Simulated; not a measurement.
# BH2+ (singlet): PBE, r2SCAN, PBE0, B3LYP, BHLYP over a scan of the angle H2–B1–H3, aug-cc-pVTZ, part 2 of 3

Gaussian basis; aug-cc-pVTZ, all electrons in the functionals. The steps go on from the part before.

## Step 17: PBE0, 86.6°

File in.yaml:

```yaml
crystal:
  periodic: [false, false, false]
  atoms:
    - {symbol: B, position_ang: [-0.134871, 0.000000, 0.000000]}
    - {symbol: H, position_ang: [0.723304, 0.000000, -0.808704]}
    - {symbol: H, position_ang: [0.723304, 0.000000, 0.808704]}
basis:
  gaussian: {orbitals: aug-cc-pVTZ}
total_charge: 1
magnetization: {spin_polarized: true, initial_magnetization: 0}
hamiltonian: {xc: {name: PBE0}}
output: {forces: true, orbitals: {seedname: orbitals}}
```

On the command line:

```console
$ dft run in.yaml --threads 1 --pin off --events-out ev --progress --plain --max-ram 2393MiB
```

The log of the run, shortened:

```text
Functional definition: PBE0
  name "PBE0"
  cite "Adamo & Barone, J. Chem. Phys. 110, 6158 (1999) doi:10.1063/1.478522"
  cite "Perdew, Burke & Ernzerhof, Phys. Rev. Lett. 77, 3865 (1996) doi:10.1103/PhysRevLett.77.3865"
  parent pbe
[...]
363 factors; their error is unknown
[...]
mean field -693.07725702 eV, -25.4701194108 hartree, gradient 1.7e-5 eV, S^2 0.105062; 5 other end points of the search recorded, 0 dependent functions left out
[...]
reference -693.07727529 eV, -25.4701200821 hartree; 3, 3 occupied and 89, 89 virtual orbitals, 363 factors
Total energy: -693.07727529 eV, -25.4701200821 hartree
Atom 0 at    -0.134871     0.000000     0.000000 Å, force     3.604650    -0.000000    -0.000002 eV/Å
Atom 1 at     0.723304     0.000000    -0.808704 Å, force    -1.802325     0.000000    -3.109210 eV/Å
Atom 2 at     0.723304     0.000000     0.808704 Å, force    -1.802325    -0.000000     3.109212 eV/Å
Dipole moment:    -0.300262     0.000000    -0.000000 e Å
```

Run time: 8.5 s. Hardware: 1 thread of Intel Xeon at 2.50GHz, shared host.

From the report: ⟨S²⟩ of the determinant 0.105 (pure singlet: 0.00).

## Step 18: PBE0, 102.0°

File in.yaml:

```yaml
crystal:
  periodic: [false, false, false]
  atoms:
    - {symbol: B, position_ang: [-0.116626, 0.000000, 0.000000]}
    - {symbol: H, position_ang: [0.625457, 0.000000, -0.916396]}
    - {symbol: H, position_ang: [0.625457, 0.000000, 0.916396]}
basis:
  gaussian: {orbitals: aug-cc-pVTZ}
total_charge: 1
hamiltonian: {xc: {name: PBE0}}
output: {forces: true, orbitals: {seedname: orbitals}}
```

The command is unchanged.

The log of the run, shortened:

```text
Functional definition: PBE0
  name "PBE0"
  cite "Adamo & Barone, J. Chem. Phys. 110, 6158 (1999) doi:10.1063/1.478522"
  cite "Perdew, Burke & Ernzerhof, Phys. Rev. Lett. 77, 3865 (1996) doi:10.1103/PhysRevLett.77.3865"
  parent pbe
[...]
363 factors; their error is unknown
[...]
mean field -694.12330063 eV, -25.5085608043 hartree, gradient 2.4e-5 eV, S^2 0.000000; 0 other end points of the search recorded, 0 dependent functions left out
[...]
reference -694.12331734 eV, -25.5085614185 hartree; 3, 3 occupied and 89, 89 virtual orbitals, 363 factors
Total energy: -694.12331734 eV, -25.5085614185 hartree
Atom 0 at    -0.116626     0.000000     0.000000 Å, force     3.879699    -0.000000     0.000000 eV/Å
Atom 1 at     0.625457     0.000000    -0.916396 Å, force    -1.939849     0.000000    -2.236458 eV/Å
Atom 2 at     0.625457     0.000000     0.916396 Å, force    -1.939849    -0.000000     2.236458 eV/Å
Dipole moment:    -0.285282    -0.000000     0.000000 e Å
```

It took 2.3 s on 1 thread of Intel Xeon at 2.50GHz, shared host.

## Step 19: PBE0, 125.6°

File in.yaml:

```yaml
crystal:
  periodic: [false, false, false]
  atoms:
    - {symbol: B, position_ang: [-0.084710, 0.000000, 0.000000]}
    - {symbol: H, position_ang: [0.454291, 0.000000, -1.048783]}
    - {symbol: H, position_ang: [0.454291, 0.000000, 1.048783]}
basis:
  gaussian: {orbitals: aug-cc-pVTZ}
total_charge: 1
hamiltonian: {xc: {name: PBE0}}
output: {orbitals: {seedname: orbitals}}
```

The command is unchanged.

The log of the run, shortened:

```text
Functional definition: PBE0
  name "PBE0"
  cite "Adamo & Barone, J. Chem. Phys. 110, 6158 (1999) doi:10.1063/1.478522"
  cite "Perdew, Burke & Ernzerhof, Phys. Rev. Lett. 77, 3865 (1996) doi:10.1103/PhysRevLett.77.3865"
  parent pbe
[...]
363 factors; their error is unknown
[...]
mean field -695.27463815 eV, -25.5508716780 hartree, gradient 3.0e-5 eV, S^2 0.000000; 0 other end points of the search recorded, 0 dependent functions left out
reference -695.27465427 eV, -25.5508722703 hartree; 3, 3 occupied and 89, 89 virtual orbitals, 363 factors
Total energy: -695.27465427 eV, -25.5508722703 hartree
```

Run time: 1.5 s. Hardware: 1 thread of Intel Xeon at 2.50GHz, shared host.

## Step 20: PBE0, 142.4°

File in.yaml:

```yaml
crystal:
  periodic: [false, false, false]
  atoms:
    - {symbol: B, position_ang: [-0.059723, 0.000000, 0.000000]}
    - {symbol: H, position_ang: [0.320287, 0.000000, -1.116271]}
    - {symbol: H, position_ang: [0.320287, 0.000000, 1.116271]}
basis:
  gaussian: {orbitals: aug-cc-pVTZ}
total_charge: 1
hamiltonian: {xc: {name: PBE0}}
output: {forces: true, orbitals: {seedname: orbitals}}
```

Launched as before.

The log of the run, shortened:

```text
Functional definition: PBE0
  name "PBE0"
  cite "Adamo & Barone, J. Chem. Phys. 110, 6158 (1999) doi:10.1063/1.478522"
  cite "Perdew, Burke & Ernzerhof, Phys. Rev. Lett. 77, 3865 (1996) doi:10.1103/PhysRevLett.77.3865"
  parent pbe
[...]
363 factors; their error is unknown
[...]
mean field -695.80877703 eV, -25.5705009197 hartree, gradient 8.5e-6 eV, S^2 0.000000; 0 other end points of the search recorded, 0 dependent functions left out
[...]
reference -695.80879287 eV, -25.5705015017 hartree; 3, 3 occupied and 89, 89 virtual orbitals, 363 factors
Total energy: -695.80879287 eV, -25.5705015017 hartree
Atom 0 at    -0.059723     0.000000     0.000000 Å, force     2.274802    -0.000000    -0.000000 eV/Å
Atom 1 at     0.320287     0.000000    -1.116271 Å, force    -1.137401     0.000000    -0.497643 eV/Å
Atom 2 at     0.320287     0.000000     1.116271 Å, force    -1.137401     0.000000     0.497643 eV/Å
Dipole moment:    -0.143151     0.000000     0.000000 e Å
```

Run time: 2 s. Hardware: 1 thread of Intel Xeon at 2.50GHz, shared host.

## Step 21: PBE0, 156.1°

File in.yaml:

```yaml
crystal:
  periodic: [false, false, false]
  atoms:
    - {symbol: B, position_ang: [-0.038372, 0.000000, 0.000000]}
    - {symbol: H, position_ang: [0.205787, 0.000000, -1.153627]}
    - {symbol: H, position_ang: [0.205787, 0.000000, 1.153627]}
basis:
  gaussian: {orbitals: aug-cc-pVTZ}
total_charge: 1
hamiltonian: {xc: {name: PBE0}}
output: {forces: true, orbitals: {seedname: orbitals}}
```

Launched as before.

The log of the run, shortened:

```text
Functional definition: PBE0
  name "PBE0"
  cite "Adamo & Barone, J. Chem. Phys. 110, 6158 (1999) doi:10.1063/1.478522"
  cite "Perdew, Burke & Ernzerhof, Phys. Rev. Lett. 77, 3865 (1996) doi:10.1103/PhysRevLett.77.3865"
  parent pbe
[...]
363 factors; their error is unknown
[...]
mean field -696.09097600 eV, -25.5808715406 hartree, gradient 4.4e-5 eV, S^2 0.000000; 0 other end points of the search recorded, 0 dependent functions left out
[...]
reference -696.09099173 eV, -25.5808721187 hartree; 3, 3 occupied and 89, 89 virtual orbitals, 363 factors
Total energy: -696.09099173 eV, -25.5808721187 hartree
Atom 0 at    -0.038372     0.000000     0.000000 Å, force     1.492964    -0.000000     0.000000 eV/Å
Atom 1 at     0.205787     0.000000    -1.153627 Å, force    -0.746482     0.000000    -0.189999 eV/Å
Atom 2 at     0.205787     0.000000     1.153627 Å, force    -0.746482     0.000000     0.189999 eV/Å
Dipole moment:    -0.091417    -0.000000     0.000000 e Å
```

Wall time 1.9 s (1 thread of Intel Xeon at 2.50GHz, shared host).

## Step 22: PBE0, 180.0°

File in.yaml:

```yaml
crystal:
  periodic: [false, false, false]
  atoms:
    - {symbol: B, position_ang: [0.000000, 0.000000, 0.000000]}
    - {symbol: H, position_ang: [0.000000, 0.000000, -1.179181]}
    - {symbol: H, position_ang: [0.000000, 0.000000, 1.179181]}
basis:
  gaussian: {orbitals: aug-cc-pVTZ}
total_charge: 1
hamiltonian: {xc: {name: PBE0}}
output: {forces: true, orbitals: {seedname: orbitals}}
```

The command is unchanged.

The log of the run, shortened:

```text
Functional definition: PBE0
  name "PBE0"
  cite "Adamo & Barone, J. Chem. Phys. 110, 6158 (1999) doi:10.1063/1.478522"
  cite "Perdew, Burke & Ernzerhof, Phys. Rev. Lett. 77, 3865 (1996) doi:10.1103/PhysRevLett.77.3865"
  parent pbe
[...]
363 factors; their error is unknown
[...]
mean field -696.27893238 eV, -25.5877788102 hartree, gradient 3.9e-6 eV, S^2 0.000000; 0 other end points of the search recorded, 0 dependent functions left out
[...]
reference -696.27894822 eV, -25.5877793923 hartree; 3, 3 occupied and 89, 89 virtual orbitals, 363 factors
Total energy: -696.27894822 eV, -25.5877793923 hartree
Atom 0 at     0.000000     0.000000     0.000000 Å, force    -0.000000    -0.000000    -0.000000 eV/Å
Atom 1 at     0.000000     0.000000    -1.179181 Å, force     0.000000     0.000000     0.018678 eV/Å
Atom 2 at     0.000000     0.000000     1.179181 Å, force     0.000000     0.000000    -0.018678 eV/Å
Dipole moment:     0.000000     0.000000    -0.000000 e Å
```

Run time: 2 s. Hardware: 1 thread of Intel Xeon at 2.50GHz, shared host.

## Step 23: B3LYP, 70.7°

File in.yaml:

```yaml
crystal:
  periodic: [false, false, false]
  atoms:
    - {symbol: B, position_ang: [-0.151154, 0.000000, 0.000000]}
    - {symbol: H, position_ang: [0.810625, 0.000000, -0.682238]}
    - {symbol: H, position_ang: [0.810625, 0.000000, 0.682238]}
basis:
  gaussian: {orbitals: aug-cc-pVTZ}
total_charge: 1
magnetization: {spin_polarized: true, initial_magnetization: 0}
hamiltonian: {xc: {name: B3LYP}}
```

Same command.

The log of the run, shortened:

```text
Functional definition: B3LYP
  name "B3LYP"
  cite "Stephens, Devlin, Chabalowski & Frisch, J. Phys. Chem. 98, 11623 (1994) doi:10.1021/j100096a001"
  cite "Becke, Phys. Rev. A 38, 3098 (1988) doi:10.1103/PhysRevA.38.3098"
  cite "Lee, Yang & Parr, Phys. Rev. B 37, 785 (1988) doi:10.1103/PhysRevB.37.785"
  cite "Vosko, Wilk & Nusair, Can. J. Phys. 58, 1200 (1980) doi:10.1139/p80-159"
[...]
363 factors; their error is unknown
[...]
mean field -693.43509798 eV, -25.4832698236 hartree, gradient 2.1e-5 eV, S^2 0.667390; 3 other end points of the search recorded, 0 dependent functions left out
reference -693.43525891 eV, -25.4832757377 hartree; 3, 3 occupied and 89, 89 virtual orbitals, 363 factors
Total energy: -693.43525891 eV, -25.4832757377 hartree
```

Wall time 8.5 s (1 thread of Intel Xeon at 2.50GHz, shared host).

From the report: ⟨S²⟩ of the determinant 0.667 (pure singlet: 0.00). The determinant is far from a pure spin state, so its energy mixes those of several spin states (harmless only where they are near-degenerate, as at dissociation).

## Step 24: B3LYP, 86.6°

File in.yaml:

```yaml
crystal:
  periodic: [false, false, false]
  atoms:
    - {symbol: B, position_ang: [-0.134871, 0.000000, 0.000000]}
    - {symbol: H, position_ang: [0.723304, 0.000000, -0.808704]}
    - {symbol: H, position_ang: [0.723304, 0.000000, 0.808704]}
basis:
  gaussian: {orbitals: aug-cc-pVTZ}
total_charge: 1
magnetization: {spin_polarized: true, initial_magnetization: 0}
hamiltonian: {xc: {name: B3LYP}}
```

The command is unchanged.

The log of the run, shortened:

```text
Functional definition: B3LYP
  name "B3LYP"
  cite "Stephens, Devlin, Chabalowski & Frisch, J. Phys. Chem. 98, 11623 (1994) doi:10.1021/j100096a001"
  cite "Becke, Phys. Rev. A 38, 3098 (1988) doi:10.1103/PhysRevA.38.3098"
  cite "Lee, Yang & Parr, Phys. Rev. B 37, 785 (1988) doi:10.1103/PhysRevB.37.785"
  cite "Vosko, Wilk & Nusair, Can. J. Phys. 58, 1200 (1980) doi:10.1139/p80-159"
[...]
363 factors; their error is unknown
[...]
mean field -694.46653600 eV, -25.5211744716 hartree, gradient 7.1e-6 eV, S^2 0.080387; 4 other end points of the search recorded, 0 dependent functions left out
reference -694.46668958 eV, -25.5211801157 hartree; 3, 3 occupied and 89, 89 virtual orbitals, 363 factors
Total energy: -694.46668958 eV, -25.5211801157 hartree
```

Wall time 13 s (1 thread of Intel Xeon at 2.50GHz, shared host).

From the report: ⟨S²⟩ of the determinant 0.080 (pure singlet: 0.00).

## Step 25: B3LYP, 102.0°

File in.yaml:

```yaml
crystal:
  periodic: [false, false, false]
  atoms:
    - {symbol: B, position_ang: [-0.116626, 0.000000, 0.000000]}
    - {symbol: H, position_ang: [0.625457, 0.000000, -0.916396]}
    - {symbol: H, position_ang: [0.625457, 0.000000, 0.916396]}
basis:
  gaussian: {orbitals: aug-cc-pVTZ}
total_charge: 1
hamiltonian: {xc: {name: B3LYP}}
```

The command is unchanged.

The log of the run, shortened:

```text
Functional definition: B3LYP
  name "B3LYP"
  cite "Stephens, Devlin, Chabalowski & Frisch, J. Phys. Chem. 98, 11623 (1994) doi:10.1021/j100096a001"
  cite "Becke, Phys. Rev. A 38, 3098 (1988) doi:10.1103/PhysRevA.38.3098"
  cite "Lee, Yang & Parr, Phys. Rev. B 37, 785 (1988) doi:10.1103/PhysRevB.37.785"
  cite "Vosko, Wilk & Nusair, Can. J. Phys. 58, 1200 (1980) doi:10.1139/p80-159"
[...]
363 factors; their error is unknown
[...]
mean field -695.52323282 eV, -25.5600073636 hartree, gradient 2.2e-5 eV, S^2 0.000000; 0 other end points of the search recorded, 0 dependent functions left out
reference -695.52338130 eV, -25.5600128200 hartree; 3, 3 occupied and 89, 89 virtual orbitals, 363 factors
Total energy: -695.52338130 eV, -25.5600128200 hartree
```

It took 1.9 s on 1 thread of Intel Xeon at 2.50GHz, shared host.

## Step 26: B3LYP, 125.6°

File in.yaml:

```yaml
crystal:
  periodic: [false, false, false]
  atoms:
    - {symbol: B, position_ang: [-0.084710, 0.000000, 0.000000]}
    - {symbol: H, position_ang: [0.454291, 0.000000, -1.048783]}
    - {symbol: H, position_ang: [0.454291, 0.000000, 1.048783]}
basis:
  gaussian: {orbitals: aug-cc-pVTZ}
total_charge: 1
hamiltonian: {xc: {name: B3LYP}}
```

Launched as before.

The log of the run, shortened:

```text
Functional definition: B3LYP
  name "B3LYP"
  cite "Stephens, Devlin, Chabalowski & Frisch, J. Phys. Chem. 98, 11623 (1994) doi:10.1021/j100096a001"
  cite "Becke, Phys. Rev. A 38, 3098 (1988) doi:10.1103/PhysRevA.38.3098"
  cite "Lee, Yang & Parr, Phys. Rev. B 37, 785 (1988) doi:10.1103/PhysRevB.37.785"
  cite "Vosko, Wilk & Nusair, Can. J. Phys. 58, 1200 (1980) doi:10.1139/p80-159"
[...]
363 factors; their error is unknown
[...]
mean field -696.68391370 eV, -25.6026615990 hartree, gradient 2.8e-5 eV, S^2 0.000000; 0 other end points of the search recorded, 0 dependent functions left out
reference -696.68405860 eV, -25.6026669242 hartree; 3, 3 occupied and 89, 89 virtual orbitals, 363 factors
Total energy: -696.68405860 eV, -25.6026669242 hartree
```

Run time: 2.2 s. Hardware: 1 thread of Intel Xeon at 2.50GHz, shared host.

## Step 27: B3LYP, 142.4°

File in.yaml:

```yaml
crystal:
  periodic: [false, false, false]
  atoms:
    - {symbol: B, position_ang: [-0.059723, 0.000000, 0.000000]}
    - {symbol: H, position_ang: [0.320287, 0.000000, -1.116271]}
    - {symbol: H, position_ang: [0.320287, 0.000000, 1.116271]}
basis:
  gaussian: {orbitals: aug-cc-pVTZ}
total_charge: 1
hamiltonian: {xc: {name: B3LYP}}
```

Launched as before.

The log of the run, shortened:

```text
Functional definition: B3LYP
  name "B3LYP"
  cite "Stephens, Devlin, Chabalowski & Frisch, J. Phys. Chem. 98, 11623 (1994) doi:10.1021/j100096a001"
  cite "Becke, Phys. Rev. A 38, 3098 (1988) doi:10.1103/PhysRevA.38.3098"
  cite "Lee, Yang & Parr, Phys. Rev. B 37, 785 (1988) doi:10.1103/PhysRevB.37.785"
  cite "Vosko, Wilk & Nusair, Can. J. Phys. 58, 1200 (1980) doi:10.1139/p80-159"
[...]
363 factors; their error is unknown
[...]
mean field -697.22223943 eV, -25.6224447049 hartree, gradient 2.8e-5 eV, S^2 0.000000; 0 other end points of the search recorded, 0 dependent functions left out
reference -697.22238230 eV, -25.6224499554 hartree; 3, 3 occupied and 89, 89 virtual orbitals, 363 factors
Total energy: -697.22238230 eV, -25.6224499554 hartree
```

Run time: 2.1 s. Hardware: 1 thread of Intel Xeon at 2.50GHz, shared host.

## Step 28: B3LYP, 156.1°

File in.yaml:

```yaml
crystal:
  periodic: [false, false, false]
  atoms:
    - {symbol: B, position_ang: [-0.038372, 0.000000, 0.000000]}
    - {symbol: H, position_ang: [0.205787, 0.000000, -1.153627]}
    - {symbol: H, position_ang: [0.205787, 0.000000, 1.153627]}
basis:
  gaussian: {orbitals: aug-cc-pVTZ}
total_charge: 1
hamiltonian: {xc: {name: B3LYP}}
```

The command is unchanged.

The log of the run, shortened:

```text
Functional definition: B3LYP
  name "B3LYP"
  cite "Stephens, Devlin, Chabalowski & Frisch, J. Phys. Chem. 98, 11623 (1994) doi:10.1021/j100096a001"
  cite "Becke, Phys. Rev. A 38, 3098 (1988) doi:10.1103/PhysRevA.38.3098"
  cite "Lee, Yang & Parr, Phys. Rev. B 37, 785 (1988) doi:10.1103/PhysRevB.37.785"
  cite "Vosko, Wilk & Nusair, Can. J. Phys. 58, 1200 (1980) doi:10.1139/p80-159"
[...]
363 factors; their error is unknown
[...]
mean field -697.50666206 eV, -25.6328970437 hartree, gradient 1.4e-5 eV, S^2 0.000000; 0 other end points of the search recorded, 0 dependent functions left out
reference -697.50680421 eV, -25.6329022677 hartree; 3, 3 occupied and 89, 89 virtual orbitals, 363 factors
Total energy: -697.50680421 eV, -25.6329022677 hartree
```

It took 1.8 s on 1 thread of Intel Xeon at 2.50GHz, shared host.

## Step 29: B3LYP, 180.0°

File in.yaml:

```yaml
crystal:
  periodic: [false, false, false]
  atoms:
    - {symbol: B, position_ang: [0.000000, 0.000000, 0.000000]}
    - {symbol: H, position_ang: [0.000000, 0.000000, -1.179181]}
    - {symbol: H, position_ang: [0.000000, 0.000000, 1.179181]}
basis:
  gaussian: {orbitals: aug-cc-pVTZ}
total_charge: 1
hamiltonian: {xc: {name: B3LYP}}
```

The command is unchanged.

The log of the run, shortened:

```text
Functional definition: B3LYP
  name "B3LYP"
  cite "Stephens, Devlin, Chabalowski & Frisch, J. Phys. Chem. 98, 11623 (1994) doi:10.1021/j100096a001"
  cite "Becke, Phys. Rev. A 38, 3098 (1988) doi:10.1103/PhysRevA.38.3098"
  cite "Lee, Yang & Parr, Phys. Rev. B 37, 785 (1988) doi:10.1103/PhysRevB.37.785"
  cite "Vosko, Wilk & Nusair, Can. J. Phys. 58, 1200 (1980) doi:10.1139/p80-159"
[...]
363 factors; their error is unknown
[...]
mean field -697.69610316 eV, -25.6398588757 hartree, gradient 3.0e-5 eV, S^2 0.000000; 0 other end points of the search recorded, 0 dependent functions left out
reference -697.69624590 eV, -25.6398641213 hartree; 3, 3 occupied and 89, 89 virtual orbitals, 363 factors
Total energy: -697.69624590 eV, -25.6398641213 hartree
```

It took 1.9 s on 1 thread of Intel Xeon at 2.50GHz, shared host.

## Step 30: BHLYP, 70.7°

File in.yaml:

```yaml
crystal:
  periodic: [false, false, false]
  atoms:
    - {symbol: B, position_ang: [-0.151154, 0.000000, 0.000000]}
    - {symbol: H, position_ang: [0.810625, 0.000000, -0.682238]}
    - {symbol: H, position_ang: [0.810625, 0.000000, 0.682238]}
basis:
  gaussian: {orbitals: aug-cc-pVTZ}
total_charge: 1
magnetization: {spin_polarized: true, initial_magnetization: 0}
hamiltonian: {xc: {name: BHLYP}}
```

Launched as before.

The log of the run, shortened:

```text
Functional definition: BHLYP
  name "BHLYP"
  cite "Becke, J. Chem. Phys. 98, 1372 (1993) doi:10.1063/1.464304"
  cite "Becke, Phys. Rev. A 38, 3098 (1988) doi:10.1103/PhysRevA.38.3098"
  cite "Lee, Yang & Parr, Phys. Rev. B 37, 785 (1988) doi:10.1103/PhysRevB.37.785"
[...]
389 factors; their error is unknown
[...]
mean field -692.93743689 eV, -25.4649811159 hartree, gradient 1.5e-5 eV, S^2 0.650251; 4 other end points of the search recorded, 0 dependent functions left out
reference -692.93754443 eV, -25.4649850678 hartree; 3, 3 occupied and 89, 89 virtual orbitals, 389 factors
Total energy: -692.93754443 eV, -25.4649850678 hartree
```

It took 8.5 s on 1 thread of Intel Xeon at 2.50GHz, shared host.

From the report: ⟨S²⟩ of the determinant 0.650 (pure singlet: 0.00). The determinant is far from a pure spin state, so its energy mixes those of several spin states (harmless only where they are near-degenerate, as at dissociation).

## Step 31: BHLYP, 86.6°

File in.yaml:

```yaml
crystal:
  periodic: [false, false, false]
  atoms:
    - {symbol: B, position_ang: [-0.134871, 0.000000, 0.000000]}
    - {symbol: H, position_ang: [0.723304, 0.000000, -0.808704]}
    - {symbol: H, position_ang: [0.723304, 0.000000, 0.808704]}
basis:
  gaussian: {orbitals: aug-cc-pVTZ}
total_charge: 1
magnetization: {spin_polarized: true, initial_magnetization: 0}
hamiltonian: {xc: {name: BHLYP}}
```

Launched as before.

The log of the run, shortened:

```text
Functional definition: BHLYP
  name "BHLYP"
  cite "Becke, J. Chem. Phys. 98, 1372 (1993) doi:10.1063/1.464304"
  cite "Becke, Phys. Rev. A 38, 3098 (1988) doi:10.1103/PhysRevA.38.3098"
  cite "Lee, Yang & Parr, Phys. Rev. B 37, 785 (1988) doi:10.1103/PhysRevB.37.785"
[...]
389 factors; their error is unknown
[...]
mean field -694.03047544 eV, -25.5051495415 hartree, gradient 1.2e-5 eV, S^2 0.068908; 4 other end points of the search recorded, 0 dependent functions left out
reference -694.03057726 eV, -25.5051532834 hartree; 3, 3 occupied and 89, 89 virtual orbitals, 389 factors
Total energy: -694.03057726 eV, -25.5051532834 hartree
```

It took 12 s on 1 thread of Intel Xeon at 2.50GHz, shared host.

From the report: ⟨S²⟩ of the determinant 0.069 (pure singlet: 0.00).

## Step 32: BHLYP, 102.0°

File in.yaml:

```yaml
crystal:
  periodic: [false, false, false]
  atoms:
    - {symbol: B, position_ang: [-0.116626, 0.000000, 0.000000]}
    - {symbol: H, position_ang: [0.625457, 0.000000, -0.916396]}
    - {symbol: H, position_ang: [0.625457, 0.000000, 0.916396]}
basis:
  gaussian: {orbitals: aug-cc-pVTZ}
total_charge: 1
hamiltonian: {xc: {name: BHLYP}}
```

Launched as before.

The log of the run, shortened:

```text
Functional definition: BHLYP
  name "BHLYP"
  cite "Becke, J. Chem. Phys. 98, 1372 (1993) doi:10.1063/1.464304"
  cite "Becke, Phys. Rev. A 38, 3098 (1988) doi:10.1103/PhysRevA.38.3098"
  cite "Lee, Yang & Parr, Phys. Rev. B 37, 785 (1988) doi:10.1103/PhysRevB.37.785"
[...]
389 factors; their error is unknown
[...]
mean field -695.12169549 eV, -25.5452511390 hartree, gradient 1.0e-5 eV, S^2 0.000000; 0 other end points of the search recorded, 0 dependent functions left out
reference -695.12179417 eV, -25.5452547653 hartree; 3, 3 occupied and 89, 89 virtual orbitals, 389 factors
Total energy: -695.12179417 eV, -25.5452547653 hartree
```

Wall time 3 s (1 thread of Intel Xeon at 2.50GHz, shared host).

[end of part 2 of 3]
